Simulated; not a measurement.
Task: BiIO in space group P4/nmm (No. 129; Bi on 2c, O on 2a, I on 2c) is relaxed with the unnamed program at the PBE level (PAW). What lattice parameters of the conventional cell result?

Result: a = 4.032 Å, c = 10.360 Å.

Task: Give the free coordinates with the occupied sites.

Result: In one choice of origin and axes:

```json
[
 {"atom": "Bi", "site": "2c", "symmetry": "4mm", "x": "0.5000", "y": "0.0000", "z": "0.1194"},
 {"atom": "O", "site": "2a", "symmetry": "-4m2", "x": "0.0000", "y": "0.0000", "z": "0.0000"},
 {"atom": "I", "site": "2c", "symmetry": "4mm", "x": "0.0000", "y": "0.5000", "z": "0.3005"}
]
```

Task: Is it a metal or does it have a gap at this level?

Result: A gap of 1.50 eV, indirect.

Measured, for comparison: gap (eV) 1.85 [optical gap; temperature not stated; sources disagree; as given in Zhao Ran, Xinjiang Wang, Yuwei Li et al., npj Computational Materials (2018), arXiv:1808.07618] against 1.50 (no spin–orbit coupling). The calculation is for a static lattice.

The workflow started from an entry of the Crystallography Open Database (COD, 295 K). Whether it is the stable phase at ambient conditions was not checked. The cell was relaxed with PBE under the symmetry of its start; whether a distortion lowers the energy is not shown. The volume lies over 15 % above that of the usual cell of this phase: another minimum, or an error of the functional. A crystal of weakly bound layers computed without a dispersion correction: the cell and the soft elastic constants depend strongly on that. Spin–orbit coupling is left out wherever it is not named.

Potentials: the later of the program's two PAW sets.
